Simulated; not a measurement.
**SiPH (singlet): one geometry, many settings at distance Si1–P2 = 1.751 Å**

Aim: run SiPH (singlet) at one geometry under a spread of methods and options, and see what each costs and gives.

Method: the settings change from run to run; program: unnamed code, Gaussian basis.

19 further runs of the same task are left out: 1 for a known fault of the program, 15 that didn't finish, 3 set aside as unsound or not needed.

**1. The geometry**

The geometry derives from a PBE0/def2-TZVP stationary point (not a proven minimum). One bond is set to the value named and the two fragments are kept rigid.

3 atoms, charge 0, spin multiplicity 1.

Atoms are counted from 1 here; the program's logs count them from 0.

Bond lengths: Si1–P2 1.751 Å, Si1–H3 1.483 Å. Angles: P2–Si1–H3 180.0°.

Geometry (Å):

```xyz
3
charge 0, multiplicity 1
Si    0.0000    0.0000    0.0893
P     0.0000    0.0000   -1.6617
H     0.0000    0.0000    1.5723
```

**2. MRCISD+Q(10,6)/def2-SVP**

The input, in.yaml:

```yaml
crystal:
  periodic: [false, false, false]
  atoms:
    - {symbol: Si, position_ang: [0.000000, 0.000000, 0.089333]}
    - {symbol: P, position_ang: [0.000000, 0.000000, -1.661667]}
    - {symbol: H, position_ang: [0.000000, 0.000000, 1.572333]}
basis:
  gaussian: {orbitals: def2-SVP}
correlation: {method: fic_mrcisd_q, electrons: valence, active_space: {window: {electrons: 10, orbitals: 6}}}
```

On the command line:

```
> dft run in.yaml --threads 1 --pin off --events-out ev --progress --plain --max-ram 2393MiB
```

The log of the run:

```text
Functional definition: HF
  name "HF"
  cite "Fock, Z. Phys. 61, 126 (1930) doi:10.1007/BF01340294"
  parent pbe
  exchange = exact_x
  correlation = 0
375 factors; integrals over basis functions are off by at most 1.2e-3 eV
mean field evaluation 1: about -17140.5282 eV, gradient 1.5e1 eV
mean field evaluation 2: about -17140.5296 eV, gradient 1.5e1 eV
mean field evaluation 4: about -17141.5417 eV, gradient 1.7e0 eV
mean field evaluation 8: about -17141.5674 eV, gradient 5.0e-2 eV
mean field -17141.56738195 eV, -629.9409823151 hartree, gradient 2.4e-6 eV, S^2 0.000000; 0 other end points of the search recorded, 0 dependent functions left out
reference -17141.56738195 eV, -629.9409823151 hartree; 15, 15 occupied and 26, 26 virtual orbitals, 375 factors
state -17142.01043681 eV, -629.9572642808 hartree
contracted CI cycle   1: correlation 0.00000000 eV, 0.0000000000 hartree, residual 1.65e1 eV
contracted CI cycle   2: correlation -4.86072217 eV, -0.1786282451 hartree, residual 3.73e0 eV
contracted CI cycle   3: correlation -5.16648101 eV, -0.1898646750 hartree, residual 1.05e0 eV
contracted CI cycle   4: correlation -5.19179363 eV, -0.1907948969 hartree, residual 3.25e-1 eV
contracted CI cycle   5: correlation -5.19425448 eV, -0.1908853314 hartree, residual 1.03e-1 eV
contracted CI cycle   6: correlation -5.19450392 eV, -0.1908944982 hartree, residual 2.97e-2 eV
contracted CI cycle   7: correlation -5.19452410 eV, -0.1908952396 hartree, residual 9.10e-3 eV
contracted CI cycle   8: correlation -5.19452606 eV, -0.1908953116 hartree, residual 2.72e-3 eV
contracted CI cycle   9: correlation -5.19452623 eV, -0.1908953181 hartree, residual 8.03e-4 eV
state -17142.01043681 eV, -629.9572642808 hartree; corrected -17147.82778745 eV, -630.1710479735 hartree
Total energy: -17147.82778745 eV, -630.1710479735 hartree
```

Wall time 1.3 s (1 thread of Arm Neoverse V2, shared host).

From the report: 26 determinants; active occupations 2.00, 2.00, 2.00, 1.99, 1.96, 0.05.

**3. CCSD on UHF/STO-3G**

Changes to in.yaml since step 2:

```diff
@@ -7,3 +7,4 @@
 basis:
-  gaussian: {orbitals: def2-SVP}
-correlation: {method: fic_mrcisd_q, electrons: valence, active_space: {window: {electrons: 10, orbitals: 6}}}
+  gaussian: {orbitals: STO-3G}
+magnetization: {spin_polarized: true, initial_magnetization: 0}
+correlation: {method: ccsd, electrons: all}
```

The command is unchanged.

The log of the run:

```text
Functional definition: HF
  name "HF"
  cite "Fock, Z. Phys. 61, 126 (1930) doi:10.1007/BF01340294"
  parent pbe
  exchange = exact_x
  correlation = 0
199 factors; integrals over basis functions are off by at most 4.2e-5 eV
mean field evaluation 1: about -16949.2374 eV, gradient 1.5e1 eV
mean field evaluation 2: about -16949.2406 eV, gradient 1.5e1 eV
mean field evaluation 4: about -16951.1052 eV, gradient 7.3e-1 eV
mean field evaluation 8: about -16951.1156 eV, gradient 1.2e-6 eV
mean field evaluation 16: about -16951.2440 eV, gradient 4.5e-5 eV
mean field evaluation 32: about -16938.2378 eV, gradient 9.9e0 eV
mean field evaluation 64: about -16946.5250 eV, gradient 5.1e-4 eV
mean field -16951.24398965 eV, -622.9467266536 hartree, gradient 6.3e-7 eV, S^2 0.487950; 3 other end points of the search recorded, 0 dependent functions left out
determinant -16951.24398965 eV, -622.9467266536 hartree, with singles and doubles -16954.75722615 eV, -623.0758357140 hartree
determinant -16951.11556711 eV, -622.9420072126 hartree, with singles and doubles -16954.75079873 eV, -623.0755995106 hartree
determinant -16951.24398965 eV, -622.9467266536 hartree, with singles and doubles -16954.75593477 eV, -623.0757882564 hartree
determinant -16951.11556711 eV, -622.9420072126 hartree, with singles and doubles -16954.75069787 eV, -623.0755958041 hartree
reference -16951.11556711 eV, -622.9420072126 hartree; 15, 15 occupied and 4, 4 virtual orbitals, 199 factors
second order -3.38484557 eV of doubles, -0.00000000 eV of singles
cycle   1  -3.63513337 eV  change   -2.6e-6 eV  update   2.5e-6
WARN: the results are in doubt because among natural orbitals full CI differs from the method by -0.089 eV
Total energy: -16954.75070048 eV, -623.0755959000 hartree
In doubt: among natural orbitals full CI differs from the method by -0.089 eV
```

Run time: 0.78 s. Hardware: 1 thread of Arm Neoverse V2, shared host.

From the report: ⟨S²⟩ of the determinant 0.000 (pure singlet: 0.00); correlation -3.6351 eV; T1 0.008; largest double amplitude 0.16. Mind the lines of doubt at the end of the log.

**4. CCSD(T) on UHF/6-31G**

Changes to in.yaml since step 3:

```diff
@@ -7,4 +7,4 @@
 basis:
-  gaussian: {orbitals: STO-3G}
+  gaussian: {orbitals: 6-31G}
 magnetization: {spin_polarized: true, initial_magnetization: 0}
-correlation: {method: ccsd, electrons: all}
+correlation: {method: ccsd_t, electrons: valence}
```

The command is unchanged.

The log of the run:

```text
Functional definition: HF
  name "HF"
  cite "Fock, Z. Phys. 61, 126 (1930) doi:10.1007/BF01340294"
  parent pbe
  exchange = exact_x
  correlation = 0
312 factors; integrals over basis functions are off by at most 1.5e-4 eV
mean field evaluation 1: about -17142.8626 eV, gradient 1.1e1 eV
mean field evaluation 2: about -17142.8695 eV, gradient 1.1e1 eV
mean field evaluation 4: about -17143.9778 eV, gradient 9.5e-1 eV
mean field evaluation 8: about -17143.9991 eV, gradient 7.7e-3 eV
mean field evaluation 16: about -17144.0030 eV, gradient 2.2e-2 eV
mean field evaluation 32: about -17143.9991 eV, gradient 1.7e-4 eV
mean field evaluation 64: about -17140.0905 eV, gradient 1.8e-3 eV
mean field -17144.00313175 eV, -630.0304944691 hartree, gradient 3.1e-6 eV, S^2 0.106858; 4 other end points of the search recorded, 0 dependent functions left out
determinant -17144.00313175 eV, -630.0304944691 hartree, with singles and doubles -17147.56183601 eV, -630.1612744387 hartree
determinant -17143.99909853 eV, -630.0303462509 hartree, with singles and doubles -17147.56104197 eV, -630.1612452580 hartree
determinant -17144.00313175 eV, -630.0304944691 hartree, with singles and doubles -17147.56053486 eV, -630.1612266222 hartree
determinant -17143.99909853 eV, -630.0303462509 hartree, with singles and doubles -17147.56105204 eV, -630.1612456282 hartree
10 core orbitals not correlated: weight in the atoms' cores, before any rotation towards them, 1.000 or more for the frozen orbitals, at most 0.000 for the correlated occupied ones
reference -17143.99909853 eV, -630.0303462509 hartree; 5, 5 occupied and 13, 13 virtual orbitals, 312 factors
second order -3.18022545 eV of doubles, -0.00000000 eV of singles
cycle   1  -3.56195803 eV  change   -4.5e-6 eV  update   2.0e-6
perturbative correction -0.09787522 eV, -0.0035968479 hartree
Total energy: -17147.65893178 eV, -630.1648426421 hartree
```

Wall time 0.63 s (1 thread of Arm Neoverse V2, shared host).

From the report: ⟨S²⟩ of the determinant 0.000 (pure singlet: 0.00); correlation -3.6598 eV; T1 0.015; largest double amplitude 0.12.

**5. CCSD(T)/6-31G**

Changes to in.yaml since step 4:

```diff
@@ -9,2 +9,5 @@
 magnetization: {spin_polarized: true, initial_magnetization: 0}
-correlation: {method: ccsd_t, electrons: valence}
+hamiltonian: {xc: {name: PBE0}}
+correlation: {method: ccsd_t, electrons: all}
+scf: {omitted_lower_state_checks: [cluster_reference]}
+output: {forces: true}
```

The command is unchanged.

The log of the run:

```text
Functional definition: PBE0
  name "PBE0"
  cite "Adamo & Barone, J. Chem. Phys. 110, 6158 (1999) doi:10.1063/1.478522"
  cite "Perdew, Burke & Ernzerhof, Phys. Rev. Lett. 77, 3865 (1996) doi:10.1103/PhysRevLett.77.3865"
  parent pbe
  parameter a = 0.25
  parameter kappa = 0.804
  parameter beta = 0.06672455060314922
  exchange = (1 - a)*pbe_x(kappa = kappa, mu = beta*pi^2/3) + a*exact_x
  correlation = pbe_c(beta = beta)
these checks for a lower state are left out or cut short: cluster_reference
312 factors; integrals over basis functions are off by at most 1.5e-4 eV
mean field evaluation 1: about -17168.7613 eV, gradient 1.3e1 eV
mean field evaluation 2: about -17168.8216 eV, gradient 1.3e1 eV
mean field evaluation 4: about -17170.2004 eV, gradient 1.4e0 eV
mean field evaluation 8: about -17170.2194 eV, gradient 1.8e-2 eV
mean field evaluation 16: about -17170.2194 eV, gradient 2.9e-7 eV
mean field -17170.21941671 eV, -630.9939251715 hartree, gradient 2.9e-7 eV, S^2 0.000000; 0 other end points of the search recorded, 0 dependent functions left out
reference -17143.79651294 eV, -630.0229013678 hartree; 15, 15 occupied and 13, 13 virtual orbitals, 312 factors
second order -3.55591680 eV of doubles, -0.18701493 eV of singles
cycle   1  -3.68310903 eV  change    4.9e-2 eV  update   8.3e-2
cycle   2  -3.84333761 eV  change   -1.6e-1 eV  update   3.0e-2
cycle   3  -3.91825120 eV  change   -7.5e-2 eV  update   1.6e-2
cycle   4  -3.92630845 eV  change   -8.1e-3 eV  update   5.3e-3
cycle   5  -3.92781748 eV  change   -1.5e-3 eV  update   1.6e-3
cycle   6  -3.92775311 eV  change    6.4e-5 eV  update   3.5e-4
cycle   7  -3.92770079 eV  change    5.2e-5 eV  update   9.8e-5
cycle   8  -3.92774101 eV  change   -4.0e-5 eV  update   3.9e-5
cycle   9  -3.92773890 eV  change    2.1e-6 eV  update   1.2e-5
cycle  10  -3.92773914 eV  change   -2.4e-7 eV  update   3.6e-6
cycle  11  -3.92774077 eV  change   -1.6e-6 eV  update   1.1e-6
cycle  12  -3.92774011 eV  change    6.6e-7 eV  update   3.7e-7
perturbative correction -0.12270298 eV, -0.0045092514 hartree
the calculation of the forces begins
Total energy: -17147.84695603 eV, -630.1717524059 hartree
Atom 0 at     0.000000     0.000000     0.089333 Å, force    -0.000000    -0.000000    13.884384 eV/Å
Atom 1 at     0.000000     0.000000    -1.661667 Å, force     0.000000    -0.000000   -14.230991 eV/Å
Atom 2 at     0.000000     0.000000     1.572333 Å, force    -0.000000    -0.000000     0.346607 eV/Å
Dipole moment:     0.000000    -0.000000     0.503729 e Å
Checks for a lower state left out: cluster_reference
```

Wall time 3.4 s (1 thread of Arm Neoverse V2, shared host).

From the report: ⟨S²⟩ of the determinant 0.000 (pure singlet: 0.00); correlation -4.0504 eV; T1 0.008; largest double amplitude 0.12. The orbitals are Kohn-Sham ones, so correlation energy and T1 don't compare with those on Hartree-Fock orbitals.

**6. CCSD on RHF/def2-SVP**

The input, in.yaml:

```yaml
crystal:
  periodic: [false, false, false]
  atoms:
    - {symbol: Si, position_ang: [0.000000, 0.000000, 0.089333]}
    - {symbol: P, position_ang: [0.000000, 0.000000, -1.661667]}
    - {symbol: H, position_ang: [0.000000, 0.000000, 1.572333]}
basis:
  gaussian: {orbitals: def2-SVP}
magnetization: {spin_polarized: false}
hamiltonian: {pseudopotentials: {relativity: scalar}}
correlation: {method: ccsd, electrons: outside_noble_gas}
```

The command is unchanged.

The log of the run:

```text
Functional definition: HF
  name "HF"
  cite "Fock, Z. Phys. 61, 126 (1930) doi:10.1007/BF01340294"
  parent pbe
  exchange = exact_x
  correlation = 0
375 factors; integrals over basis functions are off by at most 1.2e-3 eV
mean field evaluation 1: about -17175.3061 eV, gradient 1.5e1 eV
mean field evaluation 2: about -17175.3075 eV, gradient 1.5e1 eV
mean field evaluation 4: about -17176.3147 eV, gradient 1.7e0 eV
mean field evaluation 8: about -17176.3404 eV, gradient 5.0e-2 eV
mean field evaluation 16: about -17176.3373 eV, gradient 3.8e-1 eV
mean field -17176.34043907 eV, -631.2188685940 hartree, gradient 2.4e-6 eV, S^2 0.000000; 0 other end points of the search recorded, 0 dependent functions left out
10 core orbitals not correlated: weight in the atoms' cores, before any rotation towards them, 1.000 or more for the frozen orbitals, at most 0.000 for the correlated occupied ones
reference -17176.34043907 eV, -631.2188685940 hartree; 5, 5 occupied and 26, 26 virtual orbitals, 375 factors
second order -5.34966099 eV of doubles, -0.00000000 eV of singles
cycle   1  -5.72381326 eV  change   -3.7e-1 eV  update   8.2e-2
cycle   2  -5.95916919 eV  change   -2.4e-1 eV  update   2.8e-2
cycle   3  -6.01517246 eV  change   -5.6e-2 eV  update   1.4e-2
cycle   4  -6.01467889 eV  change    4.9e-4 eV  update   3.7e-3
cycle   5  -6.01554875 eV  change   -8.7e-4 eV  update   1.4e-3
cycle   6  -6.01561803 eV  change   -6.9e-5 eV  update   3.6e-4
cycle   7  -6.01567829 eV  change   -6.0e-5 eV  update   9.7e-5
cycle   8  -6.01572192 eV  change   -4.4e-5 eV  update   3.7e-5
cycle   9  -6.01570399 eV  change    1.8e-5 eV  update   1.5e-5
cycle  10  -6.01570432 eV  change   -3.3e-7 eV  update   4.0e-6
Total energy: -17182.35614338 eV, -631.4399416501 hartree
Relativity: scalar
```

Run time: 0.27 s. Hardware: 1 thread of Arm Neoverse V2, shared host.

From the report: correlation -6.0157 eV; T1 0.019; largest double amplitude 0.10.

**7. HF/6-31G**

The input, in.yaml:

```yaml
crystal:
  periodic: [false, false, false]
  atoms:
    - {symbol: Si, position_ang: [0.000000, 0.000000, 0.089333]}
    - {symbol: P, position_ang: [0.000000, 0.000000, -1.661667]}
    - {symbol: H, position_ang: [0.000000, 0.000000, 1.572333]}
basis:
  gaussian: {orbitals: 6-31G, fitting: {mean_field: def2-universal-jkfit}}
magnetization: {spin_polarized: false}
hamiltonian: {xc: hf}
scf: {lower_state_search: full}
output: {orbitals: {seedname: orbitals}}
```

Launched as before.

The log of the run:

```text
Functional definition: HF
  name "HF"
  cite "Fock, Z. Phys. 61, 126 (1930) doi:10.1007/BF01340294"
  parent pbe
  exchange = exact_x
  correlation = 0
274 factors; integrals over basis functions are off by at most 7.1e-2 eV
mean field evaluation 1: about -17142.8701 eV, gradient 1.6e1 eV
mean field evaluation 2: about -17143.2862 eV, gradient 1.3e1 eV
mean field evaluation 4: about -17143.9969 eV, gradient 3.7e-1 eV
mean field evaluation 8: about -17143.9989 eV, gradient 2.6e-5 eV
mean field -17143.99890488 eV, -630.0303391346 hartree, gradient 2.6e-5 eV, S^2 0.000000; 0 other end points of the search recorded, 0 dependent functions left out
reference -17143.99890488 eV, -630.0303391346 hartree; 15, 15 occupied and 13, 13 virtual orbitals, 274 factors
Total energy: -17143.99890488 eV, -630.0303391346 hartree
```

It took 0.09 s on 1 thread of Arm Neoverse V2, shared host.

**8. CCSD(T)/def2-TZVP**

The input, in.yaml:

```yaml
crystal:
  periodic: [false, false, false]
  atoms:
    - {symbol: Si, position_ang: [0.000000, 0.000000, 0.089333]}
    - {symbol: P, position_ang: [0.000000, 0.000000, -1.661667]}
    - {symbol: H, position_ang: [0.000000, 0.000000, 1.572333]}
basis:
  gaussian: {orbitals: def2-TZVP}
magnetization: {spin_polarized: false}
hamiltonian: {xc: {name: r2SCAN}}
correlation: {method: ccsd_t, electrons: valence}
scf: {omitted_lower_state_checks: [cluster_reference]}
```

Same command.

The log of the run:

```text
Functional definition: r2SCAN
  name "r2SCAN"
  cite "Furness, Kaplan, Ning, Perdew & Sun, J. Phys. Chem. Lett. 11, 8208 (2020) doi:10.1021/acs.jpclett.0c02405"
  cite "Furness, Kaplan, Ning, Perdew & Sun, J. Phys. Chem. Lett. 11, 9248 (2020) doi:10.1021/acs.jpclett.0c03077"
  parent r2scan
  parameter k0 = 0.174
  parameter k1 = 0.065
  parameter a1 = 4.9479
  exchange = r2scan_x(k0 = k0, k1 = k1, a1 = a1)
  correlation = r2scan_c
these checks for a lower state are left out or cut short: cluster_reference
480 factors; integrals over basis functions are off by at most 8.9e-4 eV
mean field evaluation 1: about -17175.7155 eV, gradient 3.0e1 eV
mean field evaluation 2: about -17175.7080 eV, gradient 3.0e1 eV
mean field evaluation 4: about -17176.5717 eV, gradient 2.2e1 eV
mean field evaluation 8: about -17178.5987 eV, gradient 2.0e-1 eV
mean field evaluation 16: about -17178.5988 eV, gradient 1.5e-4 eV
mean field -17178.59881207 eV, -631.3018622710 hartree, gradient 8.2e-6 eV, S^2 0.000000; 0 other end points of the search recorded, 0 dependent functions left out
10 core orbitals not correlated: weight in the atoms' cores, before any rotation towards them, 1.000 or more for the frozen orbitals, at most 0.000 for the correlated occupied ones
reference -17147.06587889 eV, -630.1430483505 hartree; 5, 5 occupied and 65, 65 virtual orbitals, 480 factors
second order -6.89768792 eV of doubles, -0.21329513 eV of singles
cycle   1  -7.16443926 eV  change   -5.9e-2 eV  update   9.0e-2
cycle   2  -7.39887811 eV  change   -2.3e-1 eV  update   3.3e-2
cycle   3  -7.48144116 eV  change   -8.3e-2 eV  update   1.3e-2
cycle   4  -7.48204750 eV  change   -6.1e-4 eV  update   3.5e-3
cycle   5  -7.48292186 eV  change   -8.7e-4 eV  update   1.5e-3
cycle   6  -7.48280724 eV  change    1.1e-4 eV  update   3.5e-4
cycle   7  -7.48285358 eV  change   -4.6e-5 eV  update   1.0e-4
cycle   8  -7.48290578 eV  change   -5.2e-5 eV  update   3.3e-5
cycle   9  -7.48290103 eV  change    4.7e-6 eV  update   1.4e-5
cycle  10  -7.48289748 eV  change    3.6e-6 eV  update   4.8e-6
perturbative correction -0.48787951 eV, -0.0179292414 hartree
Total energy: -17155.03665588 eV, -630.4359690021 hartree
Checks for a lower state left out: cluster_reference
```

Run time: 3.1 s. Hardware: 1 thread of Arm Neoverse V2, shared host.

From the report: correlation -7.9708 eV; T1 0.012; largest double amplitude 0.08. The orbitals are Kohn-Sham ones, so correlation energy and T1 don't compare with those on Hartree-Fock orbitals.

[end of part 1 of 2]
